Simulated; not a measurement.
zinc blende AlP; conventional cell a = b = c = 5.4713 Å, α = β = γ = 90.00°.

Dynamical quadrupoles are not included, which affects long acoustic waves in this non-centrosymmetric crystal.

Q: Estimate the lattice thermal conductivity at 300 K from the linearised phonon Boltzmann equation (three-phonon plus isotope scattering), DFT at the PBEsol level (third-order constants from a 54-atom supercell out to 5.0 Å, harmonic mesh 6×6×6, k mesh 6×6×6, scattering mesh 17×17×17).

A: κ = 84 W/(m K). The result is for a perfect infinite crystal and omits four-phonon processes.

Computed at 300 K against measurement: lattice thermal conductivity 84 computed, 90 measured W/(m K) (-6 %; Cormac Toher, Corey Oses, Jose J. Plata et al., Physical Review Materials (2017), arXiv:1611.05714).
